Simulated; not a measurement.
**Data sheet: TiPbO3 (DFT)**

TiPbO₃:
```cif
data_O3PbTi
_chemical_formula_sum 'Ti1 Pb1 O3'
_space_group_name_H-M_alt 'Pm-3m'
_space_group_IT_number 221
_space_group_name_Hall '-P 4 2 3'
_cell_length_a 3.88456
_cell_length_b 3.88456
_cell_length_c 3.88456
_cell_angle_alpha 90.000
_cell_angle_beta 90.000
_cell_angle_gamma 90.000
loop_
_atom_site_label
_atom_site_type_symbol
_atom_site_symmetry_multiplicity
_atom_site_Wyckoff_symbol
_atom_site_fract_x
_atom_site_fract_y
_atom_site_fract_z
_atom_site_occupancy
Ti1 Ti 1 b 0.50000 0.50000 0.50000 1
Pb1 Pb 1 a 0.00000 0.00000 0.00000 1
O1 O 3 c 0.00000 0.50000 0.50000 1
```

Space group Pm-3m (No. 221), cubic perovskite; conventional cell a = 3.885 Å, b = 3.885 Å, c = 3.885 Å, α = 90.00°, β = 90.00°, γ = 90.00°.

Method: LDA in a plane-wave PAW code. The cell and atoms are relaxed at this level. Other levels are named where they apply.

Cell and energy:

- Volume per atom: 11.72 Å³
- Density: 8.59 g/cm³
- Formation energy from the elements (no fitted shifts): -2.43 eV/atom

Electronic structure:

* **Band gap**: 1.52 eV (smallest direct gap 1.52 eV)
* **Valence-band maximum**: at X
* **Conduction-band minimum**: at Γ
* **Electron effective mass, band 1 of 3 at the edge**: 0.92 along [110], 0.69 along [111] (mₑ)
* **Electron effective mass, band 2 of 3 at the edge**: 0.42 along [100], 0.78 along [110], 0.61 along [111] (mₑ)
* **Electron effective mass, band 3 of 3 at the edge**: 0.42 along [100], 0.42 along [110], 0.61 along [111] (mₑ)
* **Hole effective mass**: 0.21, 0.73, 0.73 mₑ (principal values)

Mechanics:

- Bulk modulus (Birch–Murnaghan fit) = 206 GPa
- Pressure derivative B′ = 4.4
- Elastic constants (relaxed ions, GPa) = C11 = 348, C12 = 135, C44 = 105
- Mechanical stability = stable (all eigenvalues of C positive)
- Hill bulk and shear moduli = 206 and 105 GPa
- Young's modulus = 270 GPa
- Poisson's ratio = 0.28
- Debye temperature from the elastic constants = 512 K

Dielectric response:

* **Electronic dielectric constant ε∞ (DFPT)**: 8.58
* **Born charges (a third of the trace)**: Ti +7.22, Pb +3.91, O -3.71 e

Phonons:

* **Highest zone-centre frequency (without LO–TO term)**: 505 cm⁻¹
* **Zone-centre stability**: unstable, softest mode 143i cm⁻¹
* **Dynamical stability on the path**: unstable, down to 145i cm⁻¹

Measured values beside these (the calculation is for a static lattice, so differences also hold thermal and zero-point effects unless the basis says static lattice):

```tsv
quantity	measured	LDA	basis and source
a (Å)	3.930	3.885	0 K or low temperature; 0 K; cubic phase extrapolated to 0 K; as given in D. I. Bilc, R. Orlando, R. Shaltaf et al., Physical Review B (2008), arXiv:0805.0753
```

This is a known high-temperature phase of the composition, computed here at zero pressure and temperature. The cell was relaxed with LDA under the symmetry of its start. No spin polarisation was allowed. The references are the lowest solids computed at this level, not always the standard phases (solids in place of the gases). Scalar-relativistic: spin–orbit coupling is off unless named, which matters more the heavier the elements.

Potentials: the earlier of the program's two PAW sets. The files were generated under PBE; for other functionals the program regenerates the frozen cores, and for LDA and PBEsol the local potential too.
